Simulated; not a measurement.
# CHAl (singlet): correlated methods under varied settings at distance Al1–C2 = 2.556 Å, part 2 of 2

Gaussian basis; the settings change from run to run.

## 6. CCSDT on RHF/6-31G

in.yaml reads:

```yaml
crystal:
  periodic: [false, false, false]
  atoms:
    - {symbol: Al, position_ang: [0.000000, -0.091196, 1.975481]}
    - {symbol: C, position_ang: [0.000000, -0.310250, -0.571115]}
    - {symbol: H, position_ang: [0.000000, 0.401446, -1.404366]}
basis:
  gaussian: {orbitals: 6-31G}
magnetization: {spin_polarized: false}
correlation: {method: ccsdt, electrons: outside_noble_gas}
scf: {omitted_lower_state_checks: [cluster_reference]}
```

Run with:

```console
$ dft run in.yaml --threads 1 --pin off --events-out ev --progress --plain --max-ram 2393MiB
```

Log, shortened:

```text
Functional definition: HF
  name "HF"
  cite "Fock, Z. Phys. 61, 126 (1930) doi:10.1007/BF01340294"
  parent pbe
[...]
503 factors; integrals over basis functions are off by at most 1.3e-7 eV
[...]
mean field -7622.39578408 eV, -280.1178784197 hartree, gradient 9.1e-6 eV, S^2 0.000000; 5 other end points of the search recorded, 0 dependent functions left out; unrestricted orbitals would lower it
6 core orbitals not correlated: weight in the atoms' cores, before any rotation towards them, 1.000 or more for the frozen orbitals, at most 0.000 for the correlated occupied ones
reference -7622.39578408 eV, -280.1178784197 hartree; 4, 4 occupied and 14, 14 virtual orbitals, 503 factors
second order -2.56564040 eV of doubles, -0.00000000 eV of singles
cycle   1  -3.05367998 eV  change   -4.9e-1 eV  update   1.1e-1
[...]
cycle  40  -3.66487931 eV  change   -6.8e-8 eV  update   2.3e-7
Total energy: -7626.06066339 eV, -280.2525602501 hartree
Checks for a lower state left out: cluster_reference
```

It took 1.5 s on 1 thread of Arm Neoverse N1, shared host.

From the report: correlation -3.6649 eV; T1 0.045; largest double amplitude 0.26.

## 7. HF/6-31G

in.yaml reads:

```yaml
crystal:
  periodic: [false, false, false]
  atoms:
    - {symbol: Al, position_ang: [0.000000, -0.091196, 1.975481]}
    - {symbol: C, position_ang: [0.000000, -0.310250, -0.571115]}
    - {symbol: H, position_ang: [0.000000, 0.401446, -1.404366]}
basis:
  gaussian: {orbitals: 6-31G}
magnetization: {spin_polarized: true, initial_magnetization: 0}
hamiltonian: {xc: hf}
accuracy: high
output: {orbitals: {seedname: orbitals}}
```

Same command.

Log, shortened:

```text
Functional definition: HF
  name "HF"
  cite "Fock, Z. Phys. 61, 126 (1930) doi:10.1007/BF01340294"
  parent pbe
[...]
523 factors; integrals over basis functions are off by at most 3.8e-9 eV
[...]
mean field -7623.44378377 eV, -280.1563916979 hartree, gradient 2.7e-8 eV, S^2 1.063827; 9 other end points of the search recorded, 0 dependent functions left out
reference -7623.44378377 eV, -280.1563916979 hartree; 10, 10 occupied and 14, 14 virtual orbitals, 523 factors
Total energy: -7623.44378377 eV, -280.1563916979 hartree
```

Run time: 1.2 s. Hardware: 1 thread of Arm Neoverse N1, shared host.

From the report: ⟨S²⟩ of the determinant 1.064 (pure singlet: 0.00). The determinant is far from a pure spin state, so its energy mixes those of several spin states (harmless only where they are near-degenerate, as at dissociation).

## 8. MRCISD+Q(relaxed)(8,7)/STO-3G

in.yaml reads:

```yaml
crystal:
  periodic: [false, false, false]
  atoms:
    - {symbol: Al, position_ang: [0.000000, -0.091196, 1.975481]}
    - {symbol: C, position_ang: [0.000000, -0.310250, -0.571115]}
    - {symbol: H, position_ang: [0.000000, 0.401446, -1.404366]}
basis:
  gaussian: {orbitals: STO-3G}
correlation: {method: fic_mrcisd_q_relaxed, electrons: all, active_space: {window: {electrons: 8, orbitals: 7}, states: [{multiplicity: 1, weights: [1, 1, 1]}]}}
```

Same command.

Log, shortened:

```text
Functional definition: HF
  name "HF"
  cite "Fock, Z. Phys. 61, 126 (1930) doi:10.1007/BF01340294"
  parent pbe
[...]
230 factors; integrals over basis functions are off by at most 3.7e-8 eV
[...]
mean field -7528.72720715 eV, -276.6756217081 hartree, gradient 1.6e-6 eV, S^2 0.000000; 6 other end points of the search recorded, 0 dependent functions left out; unrestricted orbitals would lower it
reference -7528.72720715 eV, -276.6756217081 hartree; 10, 10 occupied and 5, 5 virtual orbitals, 230 factors
state -7530.45399039 eV, -276.7390798218 hartree
state -7530.19122931 eV, -276.7294235301 hartree
state -7529.40379905 eV, -276.7004860020 hartree
contracted CI cycle   1: correlation 0.00000000 eV, 0.0000000000 hartree, residual 8.03e0 eV
contracted CI cycle   2: correlation -0.96562830 eV, -0.0354861854 hartree, residual 3.09e0 eV
[...]
contracted CI cycle  23: correlation -1.07784169 eV, -0.0396099515 hartree, residual 8.29e-3 eV
contracted CI cycle  24: correlation -1.07784342 eV, -0.0396100152 hartree, residual 4.82e-3 eV
contracted CI cycle  25: correlation -1.07784436 eV, -0.0396100496 hartree, residual 5.19e-3 eV
contracted CI cycle  26: correlation -1.07784545 eV, -0.0396100896 hartree, residual 7.68e-3 eV
contracted CI cycle  27: correlation -1.07785049 eV, -0.0396102748 hartree, residual 2.05e-2 eV
contracted CI cycle  28: correlation -1.07783516 eV, -0.0396097114 hartree, residual 1.99e-2 eV
contracted CI cycle  29: correlation -1.07783996 eV, -0.0396098881 hartree, residual 6.62e-3 eV
contracted CI cycle  30: correlation -1.07784077 eV, -0.0396099178 hartree, residual 3.49e-3 eV
contracted CI cycle  31: correlation -1.07784106 eV, -0.0396099284 hartree, residual 1.92e-3 eV
state -7529.40379905 eV, -276.7004860020 hartree; corrected -7530.51822027 eV, -276.7414402264 hartree
Total energy: -7531.15812580 eV, -276.7649563209 hartree
```

Run time: 9.5 s. Hardware: 1 thread of Arm Neoverse N1, shared host.

From the report: 625 determinants; active occupations (of the averaged states) 2.00, 1.96, 1.90, 1.02, 0.92, 0.14, 0.07.

## 9. CISD/def2-mTZVP

in.yaml reads:

```yaml
crystal:
  periodic: [false, false, false]
  atoms:
    - {symbol: Al, position_ang: [0.000000, -0.091196, 1.975481]}
    - {symbol: C, position_ang: [0.000000, -0.310250, -0.571115]}
    - {symbol: H, position_ang: [0.000000, 0.401446, -1.404366]}
basis:
  gaussian: {orbitals: def2-mTZVP}
correlation: {active_space: {ras: {orbitals: [4, 0, 34], electrons: 8, max_holes: 2, max_particles: 2}, fixed_orbitals: true}}
output: {forces: true}
```

The command is unchanged.

Log, shortened:

```text
Functional definition: HF
  name "HF"
  cite "Fock, Z. Phys. 61, 126 (1930) doi:10.1007/BF01340294"
  parent pbe
[...]
402 factors; integrals over basis functions are off by at most 1.3e-3 eV
[...]
mean field -7623.68117673 eV, -280.1651157281 hartree, gradient 2.6e-6 eV, S^2 0.000000; 11 other end points of the search recorded, 0 dependent functions left out
reference -7623.68117673 eV, -280.1651157281 hartree; 10, 10 occupied and 34, 34 virtual orbitals, 402 factors
state -7628.10480576 eV, -280.3276810965 hartree
[...]
Total energy: -7628.10480576 eV, -280.3276810965 hartree
Atom 0 at     0.000000    -0.091196     1.975481 Å, force    -0.000000    -0.021568    -2.273429 eV/Å
Atom 1 at     0.000000    -0.310250    -0.571115 Å, force    -0.000000    -0.465078     2.220627 eV/Å
Atom 2 at     0.000000     0.401446    -1.404366 Å, force     0.000000     0.486647     0.052802 eV/Å
Dipole moment:    -0.000000     0.349032     0.458446 e Å
```

It took 3 s on 1 thread of Arm Neoverse N1, shared host.

From the report: 14,861 determinants.

## 10. BCCD on UHF/6-31++G**

in.yaml reads:

```yaml
crystal:
  periodic: [false, false, false]
  atoms:
    - {symbol: Al, position_ang: [0.000000, -0.091196, 1.975481]}
    - {symbol: C, position_ang: [0.000000, -0.310250, -0.571115]}
    - {symbol: H, position_ang: [0.000000, 0.401446, -1.404366]}
basis:
  gaussian: {orbitals: "6-31++G**", point_charges: [{charge: -1.00, position_ang: [3.393, 0.179, -0.310]}]}
magnetization: {spin_polarized: true, initial_magnetization: 0}
correlation: {method: bccd, electrons: valence}
accuracy: high
scf: {lower_state_search: light}
output: {forces: true}
```

Same command.

Log, shortened:

```text
Functional definition: HF
  name "HF"
  cite "Fock, Z. Phys. 61, 126 (1930) doi:10.1007/BF01340294"
  parent pbe
[...]
852 factors; integrals over basis functions are off by at most 3.7e-9 eV
[...]
mean field -7624.23771631 eV, -280.1855681804 hartree, gradient 4.1e-8 eV, S^2 1.017428; 15 other end points of the search recorded, 0 dependent functions left out
determinant -7624.23771631 eV, -280.1855681804 hartree, with singles and doubles -7628.83743180 eV, -280.3546046070 hartree
determinant -7623.59573473 eV, -280.1619757926 hartree, with singles and doubles -7628.30898167 eV, -280.3351844228 hartree
determinant -7622.95685087 eV, -280.1384972436 hartree, with singles and doubles -7627.22888448 eV, -280.2954915832 hartree
determinant -7624.23771631 eV, -280.1855681804 hartree, with singles and doubles -7628.86808566 eV, -280.3557311155 hartree
determinant -7623.59573473 eV, -280.1619757926 hartree, with singles and doubles -7628.42869679 eV, -280.3395838722 hartree
6 core orbitals not correlated: weight in the atoms' cores, before any rotation towards them, 1.000 or more for the frozen orbitals, at most 0.000 for the correlated occupied ones
reference -7624.23771631 eV, -280.1855681804 hartree; 4, 4 occupied and 38, 38 virtual orbitals, 852 factors
second order -3.60856210 eV of doubles, -0.00000000 eV of singles
cycle   1  -4.61676364 eV  change    1.4e-2 eV  update   1.3e-2
[...]
cycle  58  -4.61519247 eV  change   3.8e-10 eV  update  2.6e-10
WARN: the results are in doubt because among natural orbitals full CI differs from the method by +0.562 eV
[...]
Total energy: -7628.85290878 eV, -280.3551733754 hartree
Atom 0 at     0.000000    -0.091196     1.975481 Å, force     0.366243    -0.201402    -2.976953 eV/Å
Atom 1 at     0.000000    -0.310250    -0.571115 Å, force    -0.513774     0.049684     2.800427 eV/Å
Atom 2 at     0.000000     0.401446    -1.404366 Å, force     0.208810     0.093111    -0.042360 eV/Å
Dipole moment:     0.312326     0.252454     0.379164 e Å
In doubt: among natural orbitals full CI differs from the method by +0.562 eV
```

Wall time 43 s (1 thread of Arm Neoverse N1, shared host); peak memory 0.29 GiB.

From the report: ⟨S²⟩ of the determinant 1.017 (pure singlet: 0.00); correlation -4.6152 eV; largest double amplitude 0.06. The determinant is far from a pure spin state, so its energy mixes those of several spin states (harmless only where they are near-degenerate, as at dissociation). Mind the lines of doubt at the end of the log.

## 11. All runs side by side

Where basis and cores are those of an earlier FCI/6-31G run (-7626.0990 eV), and the state is the same kind, the miss against it is given. † marks a result that the program doubts.

```csv
level,correlated,functions,energy (eV),from FCI (meV),time
CCSD on RHF/6-31G †,valence,24,-7625.8678,231.2,1.7 s
CCSD(T) on UHF/def2-SVP †,valence,37,-7626.1628,,3.8 s
CCSDT(Q) on UHF/STO-3G †,outside noble gas,15,-7533.2116,,3.7 s
BCCD on UHF/def2-SVP †,outside noble gas,37,-7625.9011,,21 s
CCSDT on RHF/6-31G,outside noble gas,24,-7626.0607,38.4,1.5 s
HF/6-31G,,24,-7623.4438,2655.2,1.2 s
"MRCISD+Q(relaxed)(8,7)/STO-3G (mean of several states)",all,15,-7531.1581,,9.5 s
CISD/def2-mTZVP,valence,44,-7628.1048,,3 s
BCCD on UHF/6-31++G** (beside a point charge) †,valence,48,-7628.8529,,43 s
```

## 12. What came out

The summary covers parts 1 to 2.

| quantity | value |
| --- | --- |
| runs | 9 |
| quickest | HF/6-31G, 1.2 s |
| slowest | BCCD on UHF/6-31++G** (beside a point charge) †, 43 s |

In words: Total energies in different bases, with other cores or another treatment of relativity can't be set against each other. BCCD on UHF/6-31++G** (beside a point charge) † took 35 times as long as HF/6-31G; the jobs differ in more than the method. Among the correlated runs with a miss given, it spans +38 to +231 meV. Hartree-Fock, CASSCF and CASCI lack dynamic correlation by design.
